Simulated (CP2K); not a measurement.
# C3H6O (oxetane) at AM1, part 2 of 2

CP2K 2026.2. The steps go on from the part before.

## (3) The triplet, same level

Input file molecule.inp:

```
&GLOBAL
 PROJECT molecule
 RUN_TYPE ENERGY
 PRINT_LEVEL MEDIUM
&END GLOBAL

&FORCE_EVAL
 METHOD Quickstep
 &DFT
  MULTIPLICITY 3
  UKS T
  &QS
   METHOD AM1
   EPS_DEFAULT 1.0E-10
   &SE
    &COULOMB
     CUTOFF [angstrom] 50
     RC_RANGE [angstrom] 0
    &END COULOMB
    &EXCHANGE
     CUTOFF [angstrom] 50
     RC_RANGE [angstrom] 0
    &END EXCHANGE
   &END SE
  &END QS
  &POISSON
   PERIODIC NONE
   POISSON_SOLVER ANALYTIC
  &END POISSON
  ! SCF settings
  &SCF
   SCF_GUESS ATOMIC
   EPS_SCF 1.0E-07
   MAX_SCF 150
   ADDED_MOS 4
   &DIAGONALIZATION
    ALGORITHM STANDARD
   &END DIAGONALIZATION
   &MIXING
    METHOD DIRECT_P_MIXING
    ALPHA 0.4
   &END MIXING
  &END SCF
  &PRINT
   &MOMENTS
    PERIODIC F
    REFERENCE COM
    MAX_MOMENT 1
   &END MOMENTS
   &MO ON
    ENERGIES T
    OCCUPATION_NUMBERS T
    NDIGITS 6
    &EACH
     QS_SCF 0
    &END EACH
    ADD_LAST NUMERIC
   &END MO
   &HIRSHFELD OFF
   &END HIRSHFELD
  &END PRINT
 &END DFT
 ! atoms, cell and kinds
 &SUBSYS
  &CELL
   ABC 14.6 14.6 14
   PERIODIC NONE
  &END CELL
  &COORD
   C     -0.599130     0.517750    -0.075190
   C     -0.419380    -0.997090     0.061270
   O      1.008280    -0.871970     0.109830
   C      0.930030     0.555770     0.001820
   H     -1.025190     0.851830    -1.020120
   H     -1.121860     1.003500     0.747450
   H     -0.819130    -1.441330     0.978800
   H     -0.745780    -1.595590    -0.795340
   H      1.348230     1.052830     0.883310
   H      1.443940     0.924300    -0.891830
  &END COORD
  &TOPOLOGY
   &CENTER_COORDINATES
   &END CENTER_COORDINATES
  &END TOPOLOGY
 &END SUBSYS
&END FORCE_EVAL
```

Launch:

```bash
OMP_NUM_THREADS=1 cp2k.psmp molecule.inp > molecule.out
```

Standard output:

```text
CP2K| version string:                                       CP2K version 2026.2
 CP2K| Input file name                                              molecule.inp

 GLOBAL| Basis set file name                                           BASIS_SET
 GLOBAL| Potential file name                                           POTENTIAL
 GLOBAL| Coordinate file name                                      __STD_INPUT__
 GLOBAL| Method name                                                        CP2K
 GLOBAL| Project name                                                   molecule
 GLOBAL| Run type                                                         ENERGY
 GLOBAL| FFT library                                                       FFTW3
 GLOBAL| Diagonalization library                                       ScaLAPACK
 GLOBAL| Global print level                                               MEDIUM
 GLOBAL| Total number of message passing processes                             1
 GLOBAL| Number of threads for this process                                    1
 GLOBAL| CPU model name                                                  UNKNOWN

 CELL| Volume [angstrom^3]:                                          2984.240000
 CELL| Vector a [angstrom]:      14.600     0.000     0.000   |a| =    14.600000
 CELL| Vector b [angstrom]:       0.000    14.600     0.000   |b| =    14.600000
 CELL| Vector c [angstrom]:       0.000     0.000    14.000   |c| =    14.000000
 CELL| Angle (b,c), alpha [degree]:                                    90.000000
 CELL| Angle (a,c), beta  [degree]:                                    90.000000
 CELL| Angle (a,b), gamma [degree]:                                    90.000000
 CELL| Numerically orthorhombic:                                             YES
 CELL| Periodicity                                                          NONE

 GENERATE|  Preliminary Number of Bonds generated:                             0
 GENERATE|  Achieved consistency in connectivity generation.

                                   2008 - 2015

 SEMIEMPIRICAL|                             Coulomb Integral cutoff/taper values
 SEMIEMPIRICAL| Cutoff [a.u.]                                             94.486
 SEMIEMPIRICAL| Taper  [a.u.]                                             94.486
 SEMIEMPIRICAL| Range  [a.u.]                                              0.000

 SEMIEMPIRICAL|                            Exchange Integral cutoff/taper values
 SEMIEMPIRICAL| Cutoff [a.u.]                                             94.486
 SEMIEMPIRICAL| Taper  [a.u.]                                             94.486
 SEMIEMPIRICAL| Range  [a.u.]                                              0.000

 ATOMIC KIND INFORMATION

  1. Atomic kind: C                                     Number of atoms:       3

     Orbital Basis Set                                             Carbon_STO-6G

       Number of orbital shell sets:                                           2
       Number of orbital shells:                                               2
       Number of primitive Cartesian functions:                               12
       Number of Cartesian basis functions:                                    4
       Number of spherical basis functions:                                    4
       Norm type:                                                              2

     AE Potential information for                                         Carbon
       Gaussian exponent of the core charge distribution:               3.373250
       Electronic configuration (s p d ...):                       2   2   0   0

  2. Atomic kind: O                                     Number of atoms:       1

     Orbital Basis Set                                             Oxygen_STO-6G

       Number of orbital shell sets:                                           2
       Number of orbital shells:                                               2
       Number of primitive Cartesian functions:                               12
       Number of Cartesian basis functions:                                    4
       Number of spherical basis functions:                                    4
       Norm type:                                                              2

     AE Potential information for                                         Oxygen
       Gaussian exponent of the core charge distribution:               3.753049
       Electronic configuration (s p d ...):                       2   4   0   0

  3. Atomic kind: H                                     Number of atoms:       6

     Orbital Basis Set                                           Hydrogen_STO-6G

       Number of orbital shell sets:                                           1
       Number of orbital shells:                                               1
       Number of primitive Cartesian functions:                                6
       Number of Cartesian basis functions:                                    1
       Number of spherical basis functions:                                    1
       Norm type:                                                              2

     AE Potential information for                                       Hydrogen
       Gaussian exponent of the core charge distribution:              12.500000
       Electronic configuration (s p d ...):                       1   0   0   0

 MOLECULE KIND INFORMATION

 All atoms are their own molecule, skipping detailed information

 TOTAL NUMBERS AND MAXIMUM NUMBERS

  Total number of            - Atomic kinds:                                   3
                             - Atoms:                                         10
                             - Shell sets:                                    14
                             - Shells:                                        14
                             - Primitive Cartesian functions:                 84
                             - Cartesian basis functions:                     22
                             - Spherical basis functions:                     22

  Maximum angular momentum of the orbital basis functions:                     1

 MODULE QUICKSTEP: ATOMIC COORDINATES IN ANGSTROM

   Atom Kind Element         X             Y             Z       Z(eff)     Mass
      1    1 C     6      6.539830      8.089130      6.945470   4.0000  12.0107
      2    1 C     6      6.719580      6.574290      7.081930   4.0000  12.0107
      3    2 O     8      8.147240      6.699410      7.130490   6.0000  15.9994
      4    1 C     6      8.068990      8.127150      7.022480   4.0000  12.0107
      5    3 H     1      6.113770      8.423210      6.000540   1.0000   1.0079
      6    3 H     1      6.017100      8.574880      7.768110   1.0000   1.0079
      7    3 H     1      6.319830      6.130050      7.999460   1.0000   1.0079
      8    3 H     1      6.393180      5.975790      6.225320   1.0000   1.0079
      9    3 H     1      8.487190      8.624210      7.903970   1.0000   1.0079
     10    3 H     1      8.582900      8.495680      6.128830   1.0000   1.0079

 SCF PARAMETERS         Density guess:                                    ATOMIC
                        --------------------------------------------------------
                        max_scf:                                             150
                        max_scf_history:                                       0
                        max_diis:                                              4
                        --------------------------------------------------------
                        eps_scf:                                        1.00E-07
                        eps_scf_history:                                0.00E+00
                        eps_diis:                                       1.00E-01
                        eps_eigval:                                     1.00E-05
                        --------------------------------------------------------
                        level_shift [a.u.]:                             0.000000
                        added MOs                                         4    4
                        --------------------------------------------------------
                        Mixing method:                           DIRECT_P_MIXING
                        --------------------------------------------------------
                        No outer SCF

 PW_GRID| Information for grid number                                          1
 PW_GRID| Cutoff [a.u.]                                                      1.0
 PW_GRID| spherical cutoff:                                                   NO
 PW_GRID|   Bounds   1             -7       7                Points:          15
 PW_GRID|   Bounds   2             -7       7                Points:          15
 PW_GRID|   Bounds   3             -6       5                Points:          12
 PW_GRID| Volume element (a.u.^3)   7.459         Volume (a.u.^3)     20138.6500
 PW_GRID| Grid span                                                    FULLSPACE

 POISSON| Solver                                                        ANALYTIC
 POISSON| Periodicity                                                       NONE

 Extrapolation method: initial_guess

 Spin 1

 Number of electrons:                                                         13
 Number of occupied orbitals:                                                 13
 Number of molecular orbitals:                                                17

 Spin 2

 Number of electrons:                                                         11
 Number of occupied orbitals:                                                 11
 Number of molecular orbitals:                                                15

 Number of orbital functions:                                                 22
 Number of independent orbital functions:                                     22

 SCF WAVEFUNCTION OPTIMIZATION

  Step     Update method      Time    Convergence         Total energy    Change
  ------------------------------------------------------------------------------
     1 P_Mix/Diag. 0.40E+00    0.0     0.39289601       -21.9217911557 -2.19E+01
     2 P_Mix/Diag. 0.40E+00    0.0     0.25815813       -24.1396517846 -2.22E+00
     3 P_Mix/Diag. 0.40E+00    0.0     0.21323363       -25.7719303500 -1.63E+00
     4 P_Mix/Diag. 0.40E+00    0.0     0.21508066       -26.8719665569 -1.10E+00
     5 P_Mix/Diag. 0.40E+00    0.0     0.18838262       -27.5802094627 -7.08E-01
     6 P_Mix/Diag. 0.40E+00    0.0     0.15612384       -28.0249678291 -4.45E-01
     7 P_Mix/Diag. 0.40E+00    0.0     0.12638054       -28.3004301113 -2.75E-01
     8 P_Mix/Diag. 0.40E+00    0.0     0.10138432       -28.4697720127 -1.69E-01
     9 P_Mix/Diag. 0.40E+00    0.0     0.08119667       -28.5735036873 -1.04E-01
    10 DIIS/Diag.  0.38E-02    0.0     0.14669454       -28.6369763816 -6.35E-02
    11 P_Mix/Diag. 0.40E+00    0.0     0.00126054       -28.7388728805 -1.02E-01
    12 DIIS/Diag.  0.16E-03    0.0     0.00161711       -28.7388791103 -6.23E-06
    13 DIIS/Diag.  0.29E-03    0.0     0.00100314       -28.7389016060 -2.25E-05
    14 DIIS/Diag.  0.41E-03    0.0     0.00019282       -28.7388915952  1.00E-05
    15 DIIS/Diag.  0.39E-03    0.0     0.00006532       -28.7388935132 -1.92E-06
    16 DIIS/Diag.  0.40E-03    0.0     0.00328788       -28.7388929562  5.57E-07
    17 DIIS/Diag.  0.31E-04    0.0     0.00012554       -28.7389135895 -2.06E-05
    18 DIIS/Diag.  0.15E-04    0.0     0.00010633       -28.7389137160 -1.27E-07
    19 DIIS/Diag.  0.55E-05    0.0     0.00002609       -28.7389137695 -5.35E-08
    20 DIIS/Diag.  0.38E-05    0.0     0.00001678       -28.7389137723 -2.77E-09
    21 DIIS/Diag.  0.12E-05    0.0     0.00000652       -28.7389137729 -6.05E-10
    22 DIIS/Diag.  0.58E-06    0.0     0.00000279       -28.7389137730 -5.20E-11
    23 DIIS/Diag.  0.14E-06    0.0     0.00000036       -28.7389137730 -3.04E-11
    24 DIIS/Diag.  0.82E-07    0.0     0.00000030       -28.7389137730 -1.03E-12
    25 DIIS/Diag.  0.58E-07    0.0     0.00000013       -28.7389137730 -4.05E-13
    26 DIIS/Diag.  0.47E-07    0.0     0.00000012       -28.7389137730 -5.68E-14
    27 DIIS/Diag.  0.58E-07    0.0     0.00000010       -28.7389137730  7.82E-14

  *** SCF run converged in    27 steps ***

  Core-core repulsion energy [eV]:                           1676.14342041371856
  Core Hamiltonian energy [eV]:                             -1226.19779644996743
  Two-electron integral energy [eV]:                        -2463.94247652278318
  Electronic energy [eV]:                                   -2458.16903471135902

  Total energy [eV]:                                         -782.02561429764057

  Atomic reference energy [eV]:                               785.29579831921501
  Heat of formation [kcal/mol]:                                75.41224102352723

 MO| ALPHA EIGENVALUES AND OCCUPATION NUMBERS
 MO|
 MO|  Index      Eigenvalue [a.u.]        Eigenvalue [eV]             Occupation
 MO|      1              -1.526325             -41.533429               1.000000
 MO|      2              -1.172549             -31.906669               1.000000
 MO|      3              -1.004069             -27.322106               1.000000
 MO|      4              -0.793571             -21.594178               1.000000
 MO|      5              -0.669900             -18.228911               1.000000
 MO|      6              -0.655920             -17.848481               1.000000
 MO|      7              -0.627089             -17.063968               1.000000
 MO|      8              -0.510825             -13.900246               1.000000
 MO|      9              -0.488710             -13.298468               1.000000
 MO|     10              -0.464010             -12.626352               1.000000
 MO|     11              -0.433979             -11.809165               1.000000
 MO|     12              -0.410661             -11.174655               1.000000
 MO|     13              -0.234637              -6.384788               1.000000
 MO|     14               0.132482               3.605015               0.000000
 MO|     15               0.143707               3.910453               0.000000
 MO|     16               0.147030               4.000892               0.000000
 MO|     17               0.164359               4.472438               0.000000
 MO| Sum:                                                              13.000000
 MO| E(Fermi):           -0.234637 a.u.         -6.384788 eV
 MO| Band gap:            0.367118 a.u.          9.989802 eV

 MO| BETA EIGENVALUES AND OCCUPATION NUMBERS
 MO|
 MO|  Index      Eigenvalue [a.u.]        Eigenvalue [eV]             Occupation
 MO|      1              -1.447359             -39.384637               1.000000
 MO|      2              -1.097722             -29.870547               1.000000
 MO|      3              -0.984637             -26.793346               1.000000
 MO|      4              -0.769994             -20.952616               1.000000
 MO|      5              -0.623873             -16.976448               1.000000
 MO|      6              -0.610824             -16.621369               1.000000
 MO|      7              -0.599311             -16.308076               1.000000
 MO|      8              -0.468804             -12.756806               1.000000
 MO|      9              -0.449973             -12.244375               1.000000
 MO|     10              -0.438225             -11.924713               1.000000
 MO|     11              -0.428591             -11.662564               1.000000
 MO|     12              -0.033740              -0.918105               0.000000
 MO|     13               0.143232               3.897535               0.000000
 MO|     14               0.144752               3.938909               0.000000
 MO|     15               0.153587               4.179315               0.000000
 MO| Sum:                                                              11.000000
 MO| E(Fermi):           -0.428591 a.u.        -11.662564 eV
 MO| Band gap:            0.394852 a.u.         10.744459 eV

 POPULATION ANALYSIS

 # Atom  Element  Kind  Atomic population (alpha,beta)   Net charge  Spin moment
      1     C        1           2.066463     2.115202    -0.181665    -0.048739
      2     C        1           2.296546     1.982230    -0.278776     0.314316
      4     C        1           2.296549     1.982229    -0.278778     0.314320
      3     O        2           3.575485     2.347692     0.076823     1.227793
      5     H        3           0.457207     0.453936     0.088857     0.003271
      6     H        3           0.457241     0.454161     0.088598     0.003079
      7     H        3           0.462720     0.415647     0.121634     0.047073
      8     H        3           0.462537     0.416627     0.120836     0.045909
      9     H        3           0.462718     0.415648     0.121634     0.047070
     10     H        3           0.462536     0.416628     0.120836     0.045908
 # Total charge and spin        13.000000    11.000000    -0.000000

 SE_DIPOLE| Dipole type                                             non-periodic
 SE_DIPOLE| Moment [a.u.]           0.15972159      -0.13829545       0.01260465
 SE_DIPOLE| Moment [Debye]          0.40597174      -0.35151194       0.03203783
 SE_DIPOLE| Derivative [a.u.]       0.00000000       0.00000000       0.00000000

 ENERGY| Total FORCE_EVAL ( QS ) energy [hartree]            -28.738913773002388

 MEMORY| Estimated peak process memory [MiB]                                 138

 -------------------------------------------------------------------------------
 ----                             MULTIGRID INFO                            ----
 -------------------------------------------------------------------------------
 total grid count     :           930              cutoff [a.u.]            1.00

 -------------------------------------------------------------------------------
 -                                                                             -
 -                                T I M I N G                                  -
 -                                                                             -
 -------------------------------------------------------------------------------
 SUBROUTINE                       CALLS  ASD         SELF TIME        TOTAL TIME
                                MAXIMUM       AVERAGE  MAXIMUM  AVERAGE  MAXIMUM
 CP2K                                 1  1.0    0.003    0.003    0.076    0.076
 qs_energies                          1  2.0    0.000    0.000    0.069    0.069
 scf_env_do_scf                       1  3.0    0.000    0.000    0.068    0.068
 scf_env_do_scf_inner_loop           27  4.0    0.002    0.002    0.068    0.068
 qs_scf_new_mos                      27  5.0    0.000    0.000    0.049    0.049
 calculate_dm_sparse                 54  6.0    0.000    0.000    0.031    0.031
 cp_dbcsr_plus_fm_fm_t               54  7.0    0.000    0.000    0.031    0.031
 dbcsr_multiply_generic              54  8.0    0.001    0.001    0.023    0.023
 qs_ks_update_qs_env                 27  5.0    0.000    0.000    0.015    0.015
 rebuild_ks_matrix                   27  6.0    0.000    0.000    0.014    0.014
 build_se_fock_matrix                27  7.0    0.000    0.000    0.014    0.014
 make_m2s                           108  9.0    0.001    0.001    0.012    0.012
 build_fock_matrix_coulomb           27  8.0    0.002    0.002    0.011    0.011
 dbcsr_finalize                     937 10.3    0.002    0.002    0.008    0.008
 dbcsr_complete_redistribute        162  8.3    0.004    0.004    0.007    0.007
 -------------------------------------------------------------------------------

 -------------------------------------------------------------------------------
```

It took 0.3 s on 1 thread of Arm Neoverse V1, shared host.

## (4) Results

This closing draws on all 2 parts.

At AM1:

```
                                        quantity           value
                           singlet: total energy    -28.89660 Eh
                          singlet: dipole moment          1.92 D
                            singlet: HOMO energy       -10.46 eV
                            singlet: LUMO energy         2.99 eV
                          singlet: HOMO–LUMO gap        13.45 eV
                      singlet: heat of formation  -23.5 kcal/mol
                           triplet: total energy    -28.73891 Eh
                          triplet: dipole moment          0.54 D
     triplet: HOMO energy (highest over α and β)        -6.38 eV
      triplet: LUMO energy (lowest over α and β)        -0.92 eV
                      triplet: heat of formation   75.4 kcal/mol
vertical energy of the triplet above the singlet        4.291 eV
```

**Reading.** At this shape the triplet lies 4.29 eV (99 kcal/mol) above the singlet. The measured dipole moment is 1.94 D (NIST CCCBDB); the computed value is 0.02 D (1.2 %) too low.
